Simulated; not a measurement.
# NaS+ (triplet): one geometry, many settings at distance S1–Na2 = 2.553 Å

Aim: run NaS+ (triplet) at one geometry under a spread of methods and options, and see what each costs and gives.

Method: the settings change from run to run; program: unnamed code, Gaussian basis.

61 further runs of the same task are left out: 46 for a known fault of the program, 12 that didn't finish, 3 set aside as unsound or not needed.

### Step 1. The system

The geometry derives from a PBE0/def2-TZVP stationary point (not a proven minimum). One bond is set to the value named and the two fragments are kept rigid.

2 atoms, charge 1, spin multiplicity 3.

Atoms are counted from 1 here; the program's logs count them from 0.

Bond lengths: S1–Na2 2.553 Å.

### Step 2. CASCI(4,8)/cc-pVDZ

The input, in.yaml:

```yaml
crystal:
  periodic: [false, false, false]
  atoms:
    - {symbol: S, position_ang: [0.000000, 0.000000, 0.000000]}
    - {symbol: Na, position_ang: [0.000000, 0.000000, 2.553000]}
basis:
  gaussian: {orbitals: cc-pVDZ}
total_charge: 1
magnetization: {spin_polarized: false, initial_magnetization: 2}
correlation: {active_space: {window: {electrons: 4, orbitals: 8}, fixed_orbitals: true}}
output: {forces: true}
```

Started as:

```bash
$ dft run in.yaml --threads 1 --pin off --events-out ev --progress --plain --max-ram 2393MiB
```

The program printed:

```text
Functional definition: HF
  name "HF"
  cite "Fock, Z. Phys. 61, 126 (1930) doi:10.1007/BF01340294"
  parent pbe
  exchange = exact_x
  correlation = 0
359 factors; integrals over basis functions are off by at most 3.6e-4 eV
mean field evaluation 1: about -15215.5681 eV, gradient 9.7e0 eV
mean field evaluation 2: about -15215.5861 eV, gradient 9.6e0 eV
mean field evaluation 4: about -15215.9060 eV, gradient 4.6e-1 eV
mean field evaluation 8: about -15215.9064 eV, gradient 1.4e-3 eV
mean field evaluation 16: about -15215.3899 eV, gradient 8.9e-5 eV
mean field evaluation 32: about -15215.9055 eV, gradient 2.2e-1 eV
mean field -15215.90636325 eV, -559.1742451378 hartree, gradient 3.3e-6 eV, S^2 2.000000; 7 other end points of the search recorded, 0 dependent functions left out
reference -15215.90636325 eV, -559.1742451378 hartree; 14, 12 occupied and 22, 24 virtual orbitals, 359 factors
state -15215.91287089 eV, -559.1744842890 hartree
the calculation of the forces begins
Total energy: -15215.91287089 eV, -559.1744842890 hartree
Atom 0 at     0.000000     0.000000     0.000000 Å, force    -0.000000     0.000000    -1.160236 eV/Å
Atom 1 at     0.000000     0.000000     2.553000 Å, force    -0.000000    -0.000000     1.160236 eV/Å
Dipole moment:     0.000000    -0.000000     1.261419 e Å
```

Wall time 0.66 s (1 thread of Arm Neoverse V1, shared host).

From the report: 192 determinants; active occupations 2.00, 1.00, 1.00, 0.00, 0.00, 0.00, 0.00, 0.00.

### Step 3. MP2 on ROHF/def2-mTZVP

The input, in.yaml:

```yaml
crystal:
  periodic: [false, false, false]
  atoms:
    - {symbol: S, position_ang: [0.000000, 0.000000, 0.000000]}
    - {symbol: Na, position_ang: [0.000000, 0.000000, 2.553000]}
basis:
  gaussian: {orbitals: def2-mTZVP, fitting: {mean_field: def2-universal-jkfit}}
total_charge: 1
magnetization: {spin_polarized: false, initial_magnetization: 2}
correlation: {method: mp2, electrons: all}
accuracy: high
scf: {lower_state_search: off}
```

Same command.

The program printed:

```text
Functional definition: HF
  name "HF"
  cite "Fock, Z. Phys. 61, 126 (1930) doi:10.1007/BF01340294"
  parent pbe
  exchange = exact_x
  correlation = 0
these checks for a lower state are left out or cut short: stability, starts, cluster_reference, orbital_swaps, neighbouring_geometries, increment
240 factors; integrals over basis functions are off by at most 3.2e-2 eV
mean field evaluation 1: about -15215.5275 eV, gradient 1.1e1 eV
mean field evaluation 2: about -15215.8492 eV, gradient 3.0e0 eV
mean field evaluation 4: about -15215.8706 eV, gradient 9.7e-2 eV
mean field -15215.87070713 eV, -559.1729347993 hartree, gradient 9.2e-9 eV, S^2 2.000000; 0 other end points of the search recorded, 0 dependent functions left out
reference -15215.87070713 eV, -559.1729347993 hartree; 14, 12 occupied and 22, 24 virtual orbitals, 240 factors
second order -5.17977351 eV of doubles, -0.08159836 eV of singles
Total energy: -15221.13207900 eV, -559.3662866493 hartree
Checks for a lower state left out: stability, starts, cluster_reference, orbital_swaps, neighbouring_geometries, increment
```

Run time: 0.12 s. Hardware: 1 thread of Arm Neoverse V1, shared host.

### Step 4. CASSCF(2,8)/def2-SVP

The input, in.yaml:

```yaml
crystal:
  periodic: [false, false, false]
  atoms:
    - {symbol: S, position_ang: [0.000000, 0.000000, 0.000000]}
    - {symbol: Na, position_ang: [0.000000, 0.000000, 2.553000]}
basis:
  gaussian: {orbitals: def2-SVP}
total_charge: 1
magnetization: {spin_polarized: false, initial_magnetization: 2}
correlation: {active_space: {window: {electrons: 2, orbitals: 8}}}
accuracy: high
scf: {lower_state_search: off}
```

Same command.

The program printed:

```text
Functional definition: HF
  name "HF"
  cite "Fock, Z. Phys. 61, 126 (1930) doi:10.1007/BF01340294"
  parent pbe
  exchange = exact_x
  correlation = 0
these checks for a lower state are left out or cut short: stability, starts, cluster_reference, orbital_swaps, neighbouring_geometries, increment
520 factors; integrals over basis functions are off by at most 4.0e-9 eV
mean field evaluation 1: about -15210.5557 eV, gradient 9.4e0 eV
mean field evaluation 2: about -15210.5652 eV, gradient 9.4e0 eV
mean field evaluation 4: about -15210.8557 eV, gradient 3.9e-1 eV
mean field evaluation 8: about -15210.8564 eV, gradient 1.5e-4 eV
mean field -15210.85644068 eV, -558.9886639062 hartree, gradient 2.7e-8 eV, S^2 2.000000; 0 other end points of the search recorded, 0 dependent functions left out
reference -15210.85644068 eV, -558.9886639062 hartree; 14, 12 occupied and 19, 21 virtual orbitals, 520 factors
state -15211.01691932 eV, -558.9945613876 hartree
Total energy: -15211.01691932 eV, -558.9945613876 hartree
Checks for a lower state left out: stability, starts, cluster_reference, orbital_swaps, neighbouring_geometries, increment
```

It took 1 s on 1 thread of Arm Neoverse V1, shared host.

From the report: 64 determinants; active occupations 1.00, 1.00, 0.00, 0.00, 0.00, 0.00, 0.00, 0.00.

### Step 5. MP2 on UHF/cc-pVDZ

The input, in.yaml:

```yaml
crystal:
  periodic: [false, false, false]
  atoms:
    - {symbol: S, position_ang: [0.000000, 0.000000, 0.000000]}
    - {symbol: Na, position_ang: [0.000000, 0.000000, 2.553000]}
basis:
  gaussian: {orbitals: cc-pVDZ}
total_charge: 1
magnetization: {spin_polarized: true, initial_magnetization: 2}
correlation: {method: mp2, electrons: all}
output: {forces: true}
```

Launched as before.

The program printed:

```text
Functional definition: HF
  name "HF"
  cite "Fock, Z. Phys. 61, 126 (1930) doi:10.1007/BF01340294"
  parent pbe
  exchange = exact_x
  correlation = 0
359 factors; integrals over basis functions are off by at most 3.6e-4 eV
mean field evaluation 1: about -15215.4921 eV, gradient 8.8e0 eV
mean field evaluation 2: about -15215.5161 eV, gradient 8.7e0 eV
mean field evaluation 4: about -15216.0207 eV, gradient 5.7e-1 eV
mean field evaluation 8: about -15216.0254 eV, gradient 3.0e-3 eV
mean field evaluation 16: about -15215.4976 eV, gradient 2.8e-2 eV
mean field evaluation 32: about -15215.6436 eV, gradient 3.9e0 eV
mean field -15216.02541770 eV, -559.1786203081 hartree, gradient 3.6e-6 eV, S^2 2.008549; 7 other end points of the search recorded, 0 dependent functions left out
reference -15216.02541770 eV, -559.1786203081 hartree; 14, 12 occupied and 22, 24 virtual orbitals, 359 factors
second order -2.50876026 eV of doubles, -0.00000000 eV of singles
the calculation of the forces begins
Total energy: -15218.53417796 eV, -559.2708155471 hartree
Atom 0 at     0.000000     0.000000     0.000000 Å, force     0.000000    -0.000000    -1.172625 eV/Å
Atom 1 at     0.000000     0.000000     2.553000 Å, force    -0.000000     0.000000     1.172625 eV/Å
Dipole moment:     0.000000    -0.000000     1.245234 e Å
```

It took 0.78 s on 1 thread of Arm Neoverse V1, shared host.

From the report: ⟨S²⟩ of the determinant 2.009 (pure triplet: 2.00).

### Step 6. MP2 on UHF/6-31G*

The input, in.yaml:

```yaml
crystal:
  periodic: [false, false, false]
  atoms:
    - {symbol: S, position_ang: [0.000000, 0.000000, 0.000000]}
    - {symbol: Na, position_ang: [0.000000, 0.000000, 2.553000]}
basis:
  gaussian: {orbitals: "6-31G*"}
total_charge: 1
magnetization: {spin_polarized: true, initial_magnetization: 2}
correlation: {method: mp2, electrons: outside_noble_gas}
scf: {lower_state_search: off}
```

Same command.

The program printed:

```text
Functional definition: HF
  name "HF"
  cite "Fock, Z. Phys. 61, 126 (1930) doi:10.1007/BF01340294"
  parent pbe
  exchange = exact_x
  correlation = 0
these checks for a lower state are left out or cut short: stability, starts, cluster_reference, orbital_swaps, neighbouring_geometries, increment
325 factors; integrals over basis functions are off by at most 4.3e-4 eV
mean field evaluation 1: about -15214.6118 eV, gradient 9.0e0 eV
mean field evaluation 2: about -15214.6497 eV, gradient 8.9e0 eV
mean field evaluation 4: about -15215.1558 eV, gradient 5.8e-1 eV
mean field evaluation 8: about -15215.1621 eV, gradient 2.6e-3 eV
mean field -15215.16211310 eV, -559.1468944493 hartree, gradient 1.9e-6 eV, S^2 2.008915; 0 other end points of the search recorded, 0 dependent functions left out
10 core orbitals not correlated: weight in the atoms' cores, before any rotation towards them, 1.000 or more for the frozen orbitals, at most 0.000 for the correlated occupied ones
reference -15215.16211310 eV, -559.1468944493 hartree; 4, 2 occupied and 24, 26 virtual orbitals, 325 factors
second order -2.18863956 eV of doubles, -0.00000000 eV of singles
Total energy: -15217.35075266 eV, -559.2273254695 hartree
Checks for a lower state left out: stability, starts, cluster_reference, orbital_swaps, neighbouring_geometries, increment
```

Run time: 0.21 s. Hardware: 1 thread of Arm Neoverse V1, shared host.

From the report: ⟨S²⟩ of the determinant 2.009 (pure triplet: 2.00).

### Step 7. CCSD on ROHF/def2-mTZVP

The input, in.yaml:

```yaml
crystal:
  periodic: [false, false, false]
  atoms:
    - {symbol: S, position_ang: [0.000000, 0.000000, 0.000000]}
    - {symbol: Na, position_ang: [0.000000, 0.000000, 2.553000]}
basis:
  gaussian: {orbitals: def2-mTZVP}
total_charge: 1
magnetization: {spin_polarized: false, initial_magnetization: 2}
correlation: {method: ccsd, electrons: valence}
```

Launched as before.

The program printed:

```text
Functional definition: HF
  name "HF"
  cite "Fock, Z. Phys. 61, 126 (1930) doi:10.1007/BF01340294"
  parent pbe
  exchange = exact_x
  correlation = 0
352 factors; integrals over basis functions are off by at most 4.1e-4 eV
mean field evaluation 1: about -15215.5119 eV, gradient 1.1e1 eV
mean field evaluation 2: about -15215.5333 eV, gradient 1.1e1 eV
mean field evaluation 4: about -15215.8682 eV, gradient 4.7e-1 eV
mean field evaluation 8: about -15215.8710 eV, gradient 7.6e-5 eV
mean field evaluation 16: about -15215.8580 eV, gradient 4.5e-1 eV
mean field evaluation 32: about -15215.3991 eV, gradient 4.3e-1 eV
mean field evaluation 64: about -15215.3544 eV, gradient 8.2e-4 eV
mean field evaluation 96: about -15214.9999 eV, gradient 1.1e1 eV
mean field evaluation 128: about -15215.8710 eV, gradient 1.0e-2 eV
mean field -15215.87095454 eV, -559.1729438914 hartree, gradient 2.8e-6 eV, S^2 2.000000; 9 other end points of the search recorded, 0 dependent functions left out
mean field evaluation 160: about -15215.6048 eV, gradient 4.1e0 eV
mean field evaluation 192: about -15215.4624 eV, gradient 5.5e-3 eV
determinant -15215.87095454 eV, -559.1729438914 hartree, with singles and doubles -15220.86887002 eV, -559.3566138979 hartree
determinant -15215.35442044 eV, -559.1539616134 hartree, with singles and doubles -15220.36117078 eV, -559.3379562948 hartree
determinant -15215.87095454 eV, -559.1729438914 hartree, with singles and doubles -15220.87661616 eV, -559.3568985630 hartree
determinant -15215.35442044 eV, -559.1539616134 hartree, with singles and doubles -15220.36856202 eV, -559.3382279177 hartree
6 core orbitals not correlated: weight in the atoms' cores, before any rotation towards them, 1.000 or more for the frozen orbitals, at most 0.000 for the correlated occupied ones
reference -15215.87095454 eV, -559.1729438914 hartree; 8, 6 occupied and 22, 24 virtual orbitals, 352 factors
second order -4.39901461 eV of doubles, -0.08027030 eV of singles
cycle   1  -5.00566181 eV  change   -1.9e-7 eV  update   8.8e-7
Total energy: -15220.87661635 eV, -559.3568985700 hartree
```

Run time: 1.7 s. Hardware: 1 thread of Arm Neoverse V1, shared host.

From the report: correlation -5.0057 eV; T1 0.011; largest double amplitude 0.05.

### Step 8. HF/def2-SVPD

The input, in.yaml:

```yaml
crystal:
  periodic: [false, false, false]
  atoms:
    - {symbol: S, position_ang: [0.000000, 0.000000, 0.000000]}
    - {symbol: Na, position_ang: [0.000000, 0.000000, 2.553000]}
basis:
  gaussian: {orbitals: def2-SVPD}
total_charge: 1
magnetization: {spin_polarized: true, initial_magnetization: 2}
hamiltonian: {xc: hf}
output: {forces: true, orbitals: {seedname: orbitals}}
```

Launched as before.

The program printed:

```text
Functional definition: HF
  name "HF"
  cite "Fock, Z. Phys. 61, 126 (1930) doi:10.1007/BF01340294"
  parent pbe
  exchange = exact_x
  correlation = 0
404 factors; integrals over basis functions are off by at most 7.1e-4 eV
mean field evaluation 1: about -15210.5228 eV, gradient 9.5e0 eV
mean field evaluation 2: about -15210.5450 eV, gradient 9.4e0 eV
mean field evaluation 4: about -15211.0881 eV, gradient 6.1e-1 eV
mean field evaluation 8: about -15211.0952 eV, gradient 1.9e-3 eV
mean field evaluation 16: about -15210.8658 eV, gradient 5.9e-1 eV
mean field evaluation 32: about -15210.6733 eV, gradient 4.2e0 eV
mean field -15211.09523002 eV, -558.9974392525 hartree, gradient 2.9e-5 eV, S^2 2.009962; 3 other end points of the search recorded, 0 dependent functions left out
the calculation of the forces begins
reference -15211.09523002 eV, -558.9974392525 hartree; 14, 12 occupied and 31, 33 virtual orbitals, 404 factors
Total energy: -15211.09523002 eV, -558.9974392525 hartree
Atom 0 at     0.000000     0.000000     0.000000 Å, force    -0.000000    -0.000000    -1.107003 eV/Å
Atom 1 at     0.000000     0.000000     2.553000 Å, force     0.000000     0.000000     1.107003 eV/Å
Dipole moment:    -0.000000    -0.000000     1.198386 e Å
```

Run time: 0.61 s. Hardware: 1 thread of Arm Neoverse V1, shared host.

From the report: ⟨S²⟩ of the determinant 2.010 (pure triplet: 2.00).

### Step 9. NEVPT2(4,4)/6-31G

The input, in.yaml:

```yaml
crystal:
  periodic: [false, false, false]
  atoms:
    - {symbol: S, position_ang: [0.000000, 0.000000, 0.000000]}
    - {symbol: Na, position_ang: [0.000000, 0.000000, 2.553000]}
basis:
  gaussian: {orbitals: 6-31G}
total_charge: 1
magnetization: {spin_polarized: false, initial_magnetization: 2}
hamiltonian: {pseudopotentials: {relativity: scalar}}
correlation: {method: sc_nevpt2, electrons: outside_noble_gas, active_space: {window: {electrons: 4, orbitals: 4}, states: [{multiplicity: 3, weights: [1, 1, 1]}, {multiplicity: 5, weights: [1]}]}}
scf: {lower_state_search: off}
```

Launched as before.

The program printed:

```text
Functional definition: HF
  name "HF"
  cite "Fock, Z. Phys. 61, 126 (1930) doi:10.1007/BF01340294"
  parent pbe
  exchange = exact_x
  correlation = 0
these checks for a lower state are left out or cut short: stability, starts, cluster_reference, orbital_swaps, neighbouring_geometries, increment
486 factors; integrals over basis functions are off by at most 1.1e-7 eV
mean field evaluation 1: about -15246.0134 eV, gradient 8.8e0 eV
mean field evaluation 2: about -15246.0472 eV, gradient 8.7e0 eV
mean field evaluation 4: about -15246.3506 eV, gradient 4.4e-1 eV
mean field evaluation 8: about -15246.3538 eV, gradient 8.7e-5 eV
mean field -15246.35376653 eV, -560.2931665701 hartree, gradient 6.8e-7 eV, S^2 2.000000; 0 other end points of the search recorded, 0 dependent functions left out
reference -15246.35376653 eV, -560.2931665701 hartree; 14, 12 occupied and 12, 14 virtual orbitals, 486 factors
state -15246.31701557 eV, -560.2918159974 hartree
state -15245.81050850 eV, -560.2732022057 hartree
state -15245.81050850 eV, -560.2732022057 hartree
state -15246.31701557 eV, -560.2918159974 hartree; corrected -15246.84333461 eV, -560.3111578654 hartree
state -15245.81050850 eV, -560.2732022057 hartree; corrected -15246.34022900 eV, -560.2926690752 hartree
state -15245.81050850 eV, -560.2732022057 hartree; corrected -15246.34022900 eV, -560.2926690752 hartree
state -15240.05406338 eV, -560.0616567495 hartree
state -15240.05406338 eV, -560.0616567495 hartree; corrected -15240.83077858 eV, -560.0902005066 hartree
Total energy: -15245.08864280 eV, -560.2466741306 hartree
Relativity: scalar
Checks for a lower state left out: stability, starts, cluster_reference, orbital_swaps, neighbouring_geometries, increment
```

Run time: 0.39 s. Hardware: 1 thread of Arm Neoverse V1, shared host.

From the report: 10 determinants; active occupations (of the averaged states) 1.25, 1.25, 1.25, 0.25.

### Step 10. MP2 on ROHF/def2-SVP

The input, in.yaml:

```yaml
crystal:
  periodic: [false, false, false]
  atoms:
    - {symbol: S, position_ang: [0.000000, 0.000000, 0.000000]}
    - {symbol: Na, position_ang: [0.000000, 0.000000, 2.553000]}
basis:
  gaussian: {orbitals: def2-SVP}
total_charge: 1
magnetization: {spin_polarized: false, initial_magnetization: 2}
correlation: {method: mp2, electrons: valence}
scf: {lower_state_search: light}
output: {forces: true}
```

Same command.

The program printed:

```text
Functional definition: HF
  name "HF"
  cite "Fock, Z. Phys. 61, 126 (1930) doi:10.1007/BF01340294"
  parent pbe
  exchange = exact_x
  correlation = 0
293 factors; integrals over basis functions are off by at most 3.5e-4 eV
mean field evaluation 1: about -15210.5400 eV, gradient 9.6e0 eV
mean field evaluation 2: about -15210.5698 eV, gradient 9.3e0 eV
mean field evaluation 4: about -15210.8534 eV, gradient 4.0e-1 eV
mean field evaluation 8: about -15210.8564 eV, gradient 5.8e-5 eV
mean field evaluation 16: about -15210.3515 eV, gradient 6.9e-2 eV
mean field evaluation 32: about -15210.8512 eV, gradient 1.8e-1 eV
mean field evaluation 64: about -15210.3490 eV, gradient 1.4e-1 eV
mean field -15210.85639003 eV, -558.9886620448 hartree, gradient 7.3e-7 eV, S^2 2.000000; 9 other end points of the search recorded, 0 dependent functions left out
mean field evaluation 96: about -15210.9546 eV, gradient 1.3e0 eV
6 core orbitals not correlated: weight in the atoms' cores, before any rotation towards them, 1.000 or more for the frozen orbitals, at most 0.000 for the correlated occupied ones
reference -15210.85639003 eV, -558.9886620448 hartree; 8, 6 occupied and 19, 21 virtual orbitals, 293 factors
second order -2.35585476 eV of doubles, -0.07619119 eV of singles
the calculation of the forces begins
mean field evaluation 128: about -15210.8564 eV, gradient 7.3e-7 eV
Total energy: -15213.28843597 eV, -559.0780380847 hartree
Atom 0 at     0.000000     0.000000     0.000000 Å, force     0.000000     0.000000    -1.101571 eV/Å
Atom 1 at     0.000000     0.000000     2.553000 Å, force    -0.000000    -0.000000     1.101571 eV/Å
Dipole moment:     0.000000     0.000000     1.250331 e Å
```

Wall time 0.72 s (1 thread of Arm Neoverse V1, shared host).

### Step 11. All runs side by side

Where basis and cores are those of an earlier FCI/cc-pVDZ run (-15218.9000 eV), and the state is the same kind, the miss against it is given.

| level | correlated | functions | energy (eV) | from FCI (meV) | time |
| --- | --- | --- | --- | --- | --- |
| CASCI(4,8)/cc-pVDZ |  | 36 | -15215.9129 | 2987.1 | 0.66 s |
| MP2 on ROHF/def2-mTZVP | all | 36 | -15221.1321 |  | 0.12 s |
| CASSCF(2,8)/def2-SVP |  | 33 | -15211.0169 |  | 1 s |
| MP2 on UHF/cc-pVDZ | all | 36 | -15218.5342 |  | 0.78 s |
| MP2 on UHF/6-31G* | outside noble gas | 38 | -15217.3508 |  | 0.21 s |
| CCSD on ROHF/def2-mTZVP | valence | 36 | -15220.8766 |  | 1.7 s |
| HF/def2-SVPD |  | 45 | -15211.0952 |  | 0.61 s |
| NEVPT2(4,4)/6-31G (mean of several states, relativity set) | outside noble gas | 26 | -15245.0886 |  | 0.39 s |
| MP2 on ROHF/def2-SVP | valence | 33 | -15213.2884 |  | 0.72 s |

### Step 12. Results

| quantity | value |
| --- | --- |
| runs | 9 |
| quickest | MP2 on ROHF/def2-mTZVP, 0.12 s |
| slowest | CCSD on ROHF/def2-mTZVP, 1.7 s |

In words: Total energies in different bases, with other cores or another treatment of relativity can't be set against each other. CCSD on ROHF/def2-mTZVP took 14 times as long as MP2 on ROHF/def2-mTZVP; the jobs differ in more than the method. Hartree-Fock, CASSCF and CASCI lack dynamic correlation by design.
